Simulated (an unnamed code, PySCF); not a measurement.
**Ladder of methods for the bulk modulus of zinc-blende InP**

Reference value: 72 GPa (measured, 0 K value with the zero-point phonon effect removed; as tabulated in Mejia-Rodriguez and Trickey (2018), arXiv:1807.09216).

Question: What do LDA, PBE, r²SCAN+rVV10, Hartree–Fock, CCSD(T) give, and how far is each from the reference?

Answer: 
```json
[
 {"level (code)": "LDA (unnamed code)", "value (GPa)": "71.2", "cell (Å³/atom)": "24.73", "error (%)": "-1.1"},
 {"level (code)": "PBE (unnamed code)", "value (GPa)": "59.5", "cell (Å³/atom)": "26.45", "error (%)": "-17.4"},
 {"level (code)": "r²SCAN+rVV10 (unnamed code)", "value (GPa)": "70.6", "cell (Å³/atom)": "25.49", "error (%)": "-1.9"},
 {"level (code)": "Hartree–Fock (unnamed code)", "value (GPa)": "75.1", "cell (Å³/atom)": "26.72", "error (%)": "+4.3"},
 {"level (code)": "CCSD(T) (PySCF)", "value (GPa)": "66.5 ± 2", "cell (Å³/atom)": "26.88", "error (%)": "-7.6"}
]
```

Once the reference is moved by up to 5.0 % (a margin picked here for doubts on the reference and the settings) and values within 1.7 % count as equal, the nearest can be LDA (-1.1 %), r²SCAN+rVV10 (-1.9 %), Hartree–Fock (+4.3 %) or CCSD(T) (-7.6 %). Farthest off among them: PBE (-17.4 %).

A ± on a computed value is a rough bar: the spread of its extrapolation, a floor set from checks against published values, or a statistical error. The CCSD(T) value uses pseudopotentials and leaves the In 4d shell out of the correlation; its bar doesn't cover the errors from either, so its miss isn't that of CCSD(T) alone. Each level is taken at its own relaxed cell. Cutoffs and k meshes differ between the levels. The unnamed code's density-functional and Hartree–Fock values are scalar-relativistic unless marked +SOC, with PAW data made under PBE.

Differences are worked out from the printed values.

The unnamed code is an electronic-structure program.
